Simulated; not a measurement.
A calculation on 1T (CdI2-type) ZrS₂ returned lattice constant a 3.648 Å, lattice parameter c 5.821 Å.

For reference: lattice constant a 3.662 Å (measured, temperature not stated, not corrected to a static lattice; as tabulated in Björkman (2014), arXiv:1406.2436); lattice parameter c 5.805 Å (measured, temperature not stated, zero-point anharmonic expansion removed (computed with revB86b-DF2); no thermal correction; as tabulated in Björkman (2014), arXiv:1406.2436).

### Question
Which level of theory produced these numbers?
A. r²SCAN
B. PBE-D4
C. r²SCAN-D4
D. PBE0

### Answer
B, PBE-D4

The others give: r²SCAN 3.691 Å, 6.097 Å; r²SCAN-D4 3.680 Å, 5.933 Å; PBE0 3.677 Å, 6.575 Å.

Unless a cell is named, each level is at its own relaxed cell (PBE-D4 22.36, PBE0 25.67, r²SCAN 23.99, r²SCAN-D4 23.20 Å³/atom).

Caveats: the cell comes from a level without a dispersion term, which matters for the spacing of layers, chains or molecules (r²SCAN, PBE0). The program's density-functional and Hartree–Fock values are scalar-relativistic unless marked +SOC, with PAW data made under PBE.
